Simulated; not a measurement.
**SiF+ (singlet): correlated methods under varied settings**

What do other methods and options give for SiF+ (singlet) at this geometry, and how long do they take?

Program: an electronic-structure code, Gaussian basis. Level of theory: the settings change from run to run. These are calculated values, not measurements.

12 further runs of the same task are left out: 4 for a known fault of the program, 3 that didn't finish, 5 set aside as unsound or not needed.

### Step 1. The geometry

The geometry is a PBE0/def2-TZVP stationary point (not a proven minimum).

2 atoms, charge 1, spin multiplicity 1.

Atoms are counted from 1 here; the program's logs count them from 0.

Bond lengths: Si1–F2 1.536 Å.

Coordinates:

```csv
atom,x (Å),y (Å),z (Å)
Si1,0.0000,0.0000,0.0000
F2,0.0000,0.0000,1.5364
```

### Step 2. CCSD/6-31G*

in.yaml reads:

```yaml
crystal:
  periodic: [false, false, false]
  atoms:
    - {symbol: Si, position_ang: [0.000000, 0.000000, 0.000000]}
    - {symbol: F, position_ang: [0.000000, 0.000000, 1.536400]}
basis:
  gaussian: {orbitals: "6-31G*"}
total_charge: 1
magnetization: {spin_polarized: false}
hamiltonian: {xc: {name: PBE0}}
correlation: {method: ccsd, electrons: outside_noble_gas}
```

The run is started by

```bash
> dft run in.yaml --threads 1 --pin off --events-out ev --progress --plain --max-ram 2393MiB
```

The program printed (excerpt; [...] marks lines left out):

```text
Functional definition: PBE0
  name "PBE0"
  cite "Adamo & Barone, J. Chem. Phys. 110, 6158 (1999) doi:10.1063/1.478522"
  cite "Perdew, Burke & Ernzerhof, Phys. Rev. Lett. 77, 3865 (1996) doi:10.1103/PhysRevLett.77.3865"
  parent pbe
[...]
292 factors; integrals over basis functions are off by at most 9.4e-4 eV
[...]
mean field -10579.65232383 eV, -388.7950517549 hartree, gradient 4.1e-6 eV, S^2 0.000000; 0 other end points of the search recorded, 0 dependent functions left out
6 core orbitals not correlated: weight in the atoms' cores, before any rotation towards them, 1.000 or more for the frozen orbitals, at most 0.000 for the correlated occupied ones
reference -10560.13170419 eV, -388.0776822148 hartree; 5, 5 occupied and 23, 23 virtual orbitals, 292 factors
second order -6.64828067 eV of doubles, -0.20491329 eV of singles
cycle   1  -6.46554295 eV  change    3.7e-1 eV  update   1.1e-1
[...]
cycle   9  -6.84893885 eV  change   -1.1e-5 eV  update   4.0e-6
Total energy: -10566.98064305 eV, -388.3293760753 hartree
```

Run time: 0.72 s. Hardware: 1 thread of Arm Neoverse V1, shared host.

From the report: correlation -6.8489 eV; T1 0.009; largest double amplitude 0.11. The orbitals are Kohn-Sham ones, so correlation energy and T1 don't compare with those on Hartree-Fock orbitals.

### Step 3. NEVPT2(2,9)/cc-pVDZ

in.yaml reads:

```yaml
crystal:
  periodic: [false, false, false]
  atoms:
    - {symbol: Si, position_ang: [0.000000, 0.000000, 0.000000]}
    - {symbol: F, position_ang: [0.000000, 0.000000, 1.536400]}
basis:
  gaussian: {orbitals: cc-pVDZ, fitting: {mean_field: def2-universal-jkfit}}
total_charge: 1
correlation: {method: sc_nevpt2, electrons: all, active_space: {window: {electrons: 2, orbitals: 9}}}
```

Launched as before.

The program printed:

```text
Functional definition: HF
  name "HF"
  cite "Fock, Z. Phys. 61, 126 (1930) doi:10.1007/BF01340294"
  parent pbe
  exchange = exact_x
  correlation = 0
205 factors; integrals over basis functions are off by at most 1.9e-1 eV
mean field evaluation 1: about -10552.8833 eV, gradient 6.6e1 eV
mean field evaluation 2: about -10555.5975 eV, gradient 5.8e1 eV
mean field evaluation 4: about -10560.5953 eV, gradient 5.1e-1 eV
mean field evaluation 8: about -10560.5974 eV, gradient 3.9e-7 eV
mean field -10560.59738951 eV, -388.0947958346 hartree, gradient 3.9e-7 eV, S^2 0.000000; 0 other end points of the search recorded, 0 dependent functions left out
reference -10560.59738951 eV, -388.0947958346 hartree; 11, 11 occupied and 21, 21 virtual orbitals, 205 factors
state -10561.70308502 eV, -388.1354293952 hartree
state -10561.70308502 eV, -388.1354293952 hartree; corrected -10567.68299478 eV, -388.3551870253 hartree
Total energy: -10567.68299478 eV, -388.3551870253 hartree
```

Run time: 0.69 s. Hardware: 1 thread of Arm Neoverse V1, shared host.

From the report: 25 determinants; active occupations 1.90, 0.04, 0.04, 0.01, 0.00, 0.00, 0.00, 0.00, 0.00.

### Step 4. CASSCF(4,2)/def2-mTZVP

in.yaml reads:

```yaml
crystal:
  periodic: [false, false, false]
  atoms:
    - {symbol: Si, position_ang: [0.000000, 0.000000, 0.000000]}
    - {symbol: F, position_ang: [0.000000, 0.000000, 1.536400]}
basis:
  gaussian: {orbitals: def2-mTZVP}
total_charge: 1
hamiltonian: {pseudopotentials: {relativity: scalar}}
correlation: {active_space: {window: {electrons: 4, orbitals: 2}}}
scf: {lower_state_search: off}
```

Same command.

The program printed:

```text
Functional definition: HF
  name "HF"
  cite "Fock, Z. Phys. 61, 126 (1930) doi:10.1007/BF01340294"
  parent pbe
  exchange = exact_x
  correlation = 0
these checks for a lower state are left out or cut short: stability, starts, cluster_reference, orbital_swaps, neighbouring_geometries, increment
329 factors; integrals over basis functions are off by at most 1.1e-3 eV
mean field evaluation 1: about -10571.0932 eV, gradient 7.3e1 eV
mean field evaluation 2: about -10571.0955 eV, gradient 7.3e1 eV
mean field evaluation 4: about -10579.1105 eV, gradient 3.3e0 eV
mean field evaluation 8: about -10579.1527 eV, gradient 1.9e-1 eV
mean field -10579.15285503 eV, -388.7766966149 hartree, gradient 4.8e-6 eV, S^2 0.000000; 0 other end points of the search recorded, 0 dependent functions left out
reference -10579.15285503 eV, -388.7766966149 hartree; 11, 11 occupied and 30, 30 virtual orbitals, 329 factors
state -10579.15285503 eV, -388.7766966149 hartree
Total energy: -10579.15285503 eV, -388.7766966149 hartree
Relativity: scalar
Checks for a lower state left out: stability, starts, cluster_reference, orbital_swaps, neighbouring_geometries, increment
```

It took 0.18 s on 1 thread of Arm Neoverse V1, shared host.

From the report: 1 determinant; active occupations 2.00, 2.00. With so small a space the active step adds no correlation: the energy is the mean field's.

### Step 5. NEVPT4(SD)(2,8)/cc-pVDZ

in.yaml reads:

```yaml
crystal:
  periodic: [false, false, false]
  atoms:
    - {symbol: Si, position_ang: [0.000000, 0.000000, 0.000000]}
    - {symbol: F, position_ang: [0.000000, 0.000000, 1.536400]}
basis:
  gaussian: {orbitals: cc-pVDZ}
total_charge: 1
correlation: {method: fic_nevpt4_sd, electrons: valence, active_space: {window: {electrons: 2, orbitals: 8}}}
```

The command is unchanged.

The program printed:

```text
Functional definition: HF
  name "HF"
  cite "Fock, Z. Phys. 61, 126 (1930) doi:10.1007/BF01340294"
  parent pbe
  exchange = exact_x
  correlation = 0
314 factors; integrals over basis functions are off by at most 8.0e-4 eV
mean field evaluation 1: about -10552.8826 eV, gradient 6.6e1 eV
mean field evaluation 2: about -10552.8854 eV, gradient 6.6e1 eV
mean field evaluation 4: about -10560.5678 eV, gradient 2.4e0 eV
mean field evaluation 8: about -10560.5979 eV, gradient 1.6e-1 eV
mean field -10560.59808425 eV, -388.0948213657 hartree, gradient 2.6e-6 eV, S^2 0.000000; 0 other end points of the search recorded, 0 dependent functions left out
reference -10560.59808425 eV, -388.0948213657 hartree; 11, 11 occupied and 21, 21 virtual orbitals, 314 factors
state -10561.70093134 eV, -388.1353502489 hartree
state -10561.70093134 eV, -388.1353502489 hartree; corrected -10567.77373914 eV, -388.3585218192 hartree
Total energy: -10567.77373914 eV, -388.3585218192 hartree
```

Run time: 2.3 s. Hardware: 1 thread of Arm Neoverse V1, shared host.

From the report: 34 determinants; active occupations 1.90, 0.04, 0.04, 0.01, 0.00, 0.00, 0.00, 0.00.

### Step 6. CCSD(T) on RHF/cc-pVTZ-DK

in.yaml reads:

```yaml
crystal:
  periodic: [false, false, false]
  atoms:
    - {symbol: Si, position_ang: [0.000000, 0.000000, 0.000000]}
    - {symbol: F, position_ang: [0.000000, 0.000000, 1.536400]}
basis:
  gaussian: {orbitals: cc-pVTZ-DK}
total_charge: 1
magnetization: {spin_polarized: false}
correlation: {method: ccsd_t, electrons: valence}
scf: {lower_state_search: light}
output: {forces: true}
```

Launched as before.

The program printed (excerpt; [...] marks lines left out):

```text
Functional definition: HF
  name "HF"
  cite "Fock, Z. Phys. 61, 126 (1930) doi:10.1007/BF01340294"
  parent pbe
[...]
395 factors; integrals over basis functions are off by at most 1.1e-3 eV
[...]
mean field -10581.06198801 eV, -388.8468559579 hartree, gradient 5.3e-6 eV, S^2 0.000000; 0 other end points of the search recorded, 0 dependent functions left out
6 core orbitals not correlated: weight in the atoms' cores, before any rotation towards them, 1.000 or more for the frozen orbitals, at most 0.000 for the correlated occupied ones
reference -10581.06198801 eV, -388.8468559579 hartree; 5, 5 occupied and 53, 53 virtual orbitals, 395 factors
second order -8.74785316 eV of doubles, -0.00000000 eV of singles
cycle   1  -8.67944932 eV  change    6.8e-2 eV  update   8.6e-2
[...]
cycle  10  -9.01049630 eV  change    1.1e-6 eV  update   3.6e-6
perturbative correction -0.29243799 eV, -0.0107468980 hartree
[...]
Total energy: -10590.36492230 eV, -389.1887324875 hartree
Relativity: scalar
Atom 0 at     0.000000     0.000000     0.000000 Å, force     0.000000     0.000000    -0.424529 eV/Å
Atom 1 at     0.000000     0.000000     1.536400 Å, force    -0.000000     0.000000     0.424529 eV/Å
Dipole moment:     0.000000     0.000000    -0.693771 e Å
```

It took 2.4 s on 1 thread of Arm Neoverse V1, shared host.

From the report: correlation -9.3029 eV; T1 0.017; largest double amplitude 0.11.

### Step 7. MRCISD+Q(relaxed)(4,3)/6-31G*

in.yaml reads:

```yaml
crystal:
  periodic: [false, false, false]
  atoms:
    - {symbol: Si, position_ang: [0.000000, 0.000000, 0.000000]}
    - {symbol: F, position_ang: [0.000000, 0.000000, 1.536400]}
basis:
  gaussian: {orbitals: "6-31G*"}
total_charge: 1
correlation: {method: fic_mrcisd_q_relaxed, electrons: outside_noble_gas, active_space: {window: {electrons: 4, orbitals: 3}}}
accuracy: high
scf: {lower_state_search: light}
```

Launched as before.

The program printed (excerpt; [...] marks lines left out):

```text
Functional definition: HF
  name "HF"
  cite "Fock, Z. Phys. 61, 126 (1930) doi:10.1007/BF01340294"
  parent pbe
[...]
565 factors; integrals over basis functions are off by at most 3.9e-9 eV
[...]
mean field -10560.42578223 eV, -388.0884893832 hartree, gradient 1.3e-8 eV, S^2 0.000000; 0 other end points of the search recorded, 0 dependent functions left out
reference -10560.42578223 eV, -388.0884893832 hartree; 11, 11 occupied and 23, 23 virtual orbitals, 565 factors
state -10560.92220204 eV, -388.1067324748 hartree
contracted CI cycle   1: correlation -0.00000000 eV, -0.0000000000 hartree, residual 2.66e1 eV
contracted CI cycle   2: correlation -5.53277529 eV, -0.2033257416 hartree, residual 4.09e0 eV
contracted CI cycle   3: correlation -5.77941495 eV, -0.2123895821 hartree, residual 1.74e0 eV
[...]
contracted CI cycle   8: correlation -5.83073307 eV, -0.2142754882 hartree, residual 1.18e-2 eV
contracted CI cycle   9: correlation -5.83073497 eV, -0.2142755580 hartree, residual 3.38e-3 eV
contracted CI cycle  10: correlation -5.83073514 eV, -0.2142755642 hartree, residual 1.20e-3 eV
contracted CI cycle  11: correlation -5.83073516 eV, -0.2142755649 hartree, residual 3.34e-4 eV
contracted CI cycle  12: correlation -5.83073516 eV, -0.2142755650 hartree, residual 1.13e-4 eV
contracted CI cycle  13: correlation -5.83073516 eV, -0.2142755650 hartree, residual 3.92e-5 eV
contracted CI cycle  14: correlation -5.83073516 eV, -0.2142755650 hartree, residual 1.37e-5 eV
contracted CI cycle  15: correlation -5.83073516 eV, -0.2142755650 hartree, residual 4.61e-6 eV
contracted CI cycle  16: correlation -5.83073516 eV, -0.2142755650 hartree, residual 1.60e-6 eV
state -10560.92220204 eV, -388.1067324748 hartree; corrected -10567.15116612 eV, -388.3356426826 hartree
Total energy: -10567.15116612 eV, -388.3356426826 hartree
```

It took 0.99 s on 1 thread of Arm Neoverse V1, shared host.

From the report: 5 determinants; active occupations 2.00, 1.94, 0.06.

### Step 8. CISD/6-31++G**

in.yaml reads:

```yaml
crystal:
  periodic: [false, false, false]
  atoms:
    - {symbol: Si, position_ang: [0.000000, 0.000000, 0.000000]}
    - {symbol: F, position_ang: [0.000000, 0.000000, 1.536400]}
basis:
  gaussian: {orbitals: "6-31++G**", point_charges: [{charge: 1.00, position_ang: [3.407, 0.198, 0.364]}]}
total_charge: 1
correlation: {active_space: {ras: {orbitals: [5, 0, 31], electrons: 10, max_holes: 2, max_particles: 2}, fixed_orbitals: true}}
output: {forces: true}
```

The command is unchanged.

The program printed:

```text
Functional definition: HF
  name "HF"
  cite "Fock, Z. Phys. 61, 126 (1930) doi:10.1007/BF01340294"
  parent pbe
  exchange = exact_x
  correlation = 0
341 factors; integrals over basis functions are off by at most 8.8e-4 eV
mean field evaluation 1: about -10548.2026 eV, gradient 6.9e1 eV
mean field evaluation 2: about -10548.2116 eV, gradient 7.0e1 eV
mean field evaluation 4: about -10556.2923 eV, gradient 3.1e0 eV
mean field evaluation 8: about -10556.3309 eV, gradient 1.8e-1 eV
mean field -10556.33106714 eV, -387.9380113793 hartree, gradient 4.0e-6 eV, S^2 0.000000; 0 other end points of the search recorded, 0 dependent functions left out
reference -10556.33106714 eV, -387.9380113793 hartree; 11, 11 occupied and 31, 31 virtual orbitals, 341 factors
state -10562.66357084 eV, -388.1707265979 hartree
the calculation of the forces begins
Total energy: -10562.66357084 eV, -388.1707265979 hartree
Atom 0 at     0.000000     0.000000     0.000000 Å, force    -1.218462    -0.070812    -1.069951 eV/Å
Atom 1 at     0.000000     0.000000     1.536400 Å, force     0.066416     0.003860     0.916918 eV/Å
Dipole moment:    -0.211401    -0.012286    -0.739211 e Å
```

It took 1.2 s on 1 thread of Arm Neoverse V1, shared host.

From the report: 33,636 determinants.

### Step 9. HF/6-31G*

in.yaml reads:

```yaml
crystal:
  periodic: [false, false, false]
  atoms:
    - {symbol: Si, position_ang: [0.000000, 0.000000, 0.000000]}
    - {symbol: F, position_ang: [0.000000, 0.000000, 1.536400]}
basis:
  gaussian: {orbitals: "6-31G*"}
total_charge: 1
magnetization: {spin_polarized: false}
hamiltonian: {xc: hf}
output: {orbitals: {seedname: orbitals}}
```

The command is unchanged.

The program printed:

```text
Functional definition: HF
  name "HF"
  cite "Fock, Z. Phys. 61, 126 (1930) doi:10.1007/BF01340294"
  parent pbe
  exchange = exact_x
  correlation = 0
292 factors; integrals over basis functions are off by at most 9.4e-4 eV
mean field evaluation 1: about -10552.8669 eV, gradient 6.7e1 eV
mean field evaluation 2: about -10552.8765 eV, gradient 6.7e1 eV
mean field evaluation 4: about -10560.3911 eV, gradient 2.6e0 eV
mean field evaluation 8: about -10560.4256 eV, gradient 1.7e-1 eV
mean field -10560.42572221 eV, -388.0884871776 hartree, gradient 1.7e-5 eV, S^2 0.000000; 0 other end points of the search recorded, 0 dependent functions left out
reference -10560.42572221 eV, -388.0884871776 hartree; 11, 11 occupied and 23, 23 virtual orbitals, 292 factors
Total energy: -10560.42572221 eV, -388.0884871776 hartree
```

It took 0.12 s on 1 thread of Arm Neoverse V1, shared host.

### Step 10. MRCISD+Q(8,5)/cc-pVDZ

in.yaml reads:

```yaml
crystal:
  periodic: [false, false, false]
  atoms:
    - {symbol: Si, position_ang: [0.000000, 0.000000, 0.000000]}
    - {symbol: F, position_ang: [0.000000, 0.000000, 1.536400]}
basis:
  gaussian: {orbitals: cc-pVDZ}
total_charge: 1
correlation: {method: fic_mrcisd_q, electrons: outside_noble_gas, active_space: {window: {electrons: 8, orbitals: 5}, states: [{multiplicity: 1, weights: [1, 0.5, 1, 1]}]}}
```

Launched as before.

The program printed (excerpt; [...] marks lines left out):

```text
Functional definition: HF
  name "HF"
  cite "Fock, Z. Phys. 61, 126 (1930) doi:10.1007/BF01340294"
  parent pbe
[...]
548 factors; integrals over basis functions are off by at most 1.1e-7 eV
[...]
mean field -10560.59819870 eV, -388.0948255716 hartree, gradient 2.9e-6 eV, S^2 0.000000; 0 other end points of the search recorded, 0 dependent functions left out
reference -10560.59819870 eV, -388.0948255716 hartree; 11, 11 occupied and 21, 21 virtual orbitals, 548 factors
state -10559.92028553 eV, -388.0699127222 hartree
state -10552.74377329 eV, -387.8061807617 hartree
state -10551.92027331 eV, -387.7759176956 hartree
state -10550.57142904 eV, -387.7263485830 hartree
contracted CI cycle   1: correlation 0.00000000 eV, 0.0000000000 hartree, residual 3.11e1 eV
contracted CI cycle   2: correlation -6.80979175 eV, -0.2502552310 hartree, residual 5.86e0 eV
[...]
contracted CI cycle   5: correlation -6.79801560 eV, -0.2498224655 hartree, residual 2.17e-1 eV
contracted CI cycle   6: correlation -6.79873037 eV, -0.2498487328 hartree, residual 7.37e-2 eV
contracted CI cycle   7: correlation -6.79882055 eV, -0.2498520469 hartree, residual 2.78e-2 eV
contracted CI cycle   8: correlation -6.79883476 eV, -0.2498525690 hartree, residual 1.26e-2 eV
contracted CI cycle   9: correlation -6.79883788 eV, -0.2498526835 hartree, residual 6.35e-3 eV
contracted CI cycle  10: correlation -6.79883852 eV, -0.2498527073 hartree, residual 2.61e-3 eV
contracted CI cycle  11: correlation -6.79883863 eV, -0.2498527111 hartree, residual 1.02e-3 eV
contracted CI cycle  12: correlation -6.79883864 eV, -0.2498527117 hartree, residual 3.69e-4 eV
contracted CI cycle  13: correlation -6.79883864 eV, -0.2498527118 hartree, residual 1.66e-4 eV
state -10550.57142904 eV, -387.7263485830 hartree; corrected -10558.24533962 eV, -388.0083595954 hartree
Total energy: -10561.34496131 eV, -388.1222685915 hartree
```

Wall time 1.4 s (1 thread of Arm Neoverse V1, shared host).

From the report: 9 determinants; active occupations (of the averaged states) 1.99, 1.84, 1.71, 1.71, 0.74.

### Step 11. All runs side by side

```csv
level,correlated,functions,energy (eV),time
CCSD/6-31G* (on PBE0 orbitals),outside noble gas,34,-10566.9806,0.72 s
"NEVPT2(2,9)/cc-pVDZ",all,32,-10567.6830,0.69 s
"CASSCF(4,2)/def2-mTZVP (relativity set)",,41,-10579.1529,0.18 s
"NEVPT4(SD)(2,8)/cc-pVDZ",valence,32,-10567.7737,2.3 s
CCSD(T) on RHF/cc-pVTZ-DK,valence,64,-10590.3649,2.4 s
"MRCISD+Q(relaxed)(4,3)/6-31G*",outside noble gas,34,-10567.1512,0.99 s
CISD/6-31++G** (beside a point charge),outside noble gas,42,-10562.6636,1.2 s
HF/6-31G*,,34,-10560.4257,0.12 s
"MRCISD+Q(8,5)/cc-pVDZ (mean of several states)",outside noble gas,32,-10561.3450,1.4 s
```

### Step 12. Summary of results

```
quantity                             value
    runs                                 9
quickest                 HF/6-31G*, 0.12 s
 slowest  CCSD(T) on RHF/cc-pVTZ-DK, 2.4 s
```

In words: Total energies in different bases, with other cores or another treatment of relativity can't be set against each other. CCSD(T) on RHF/cc-pVTZ-DK took 20 times as long as HF/6-31G*; the jobs differ in more than the method.
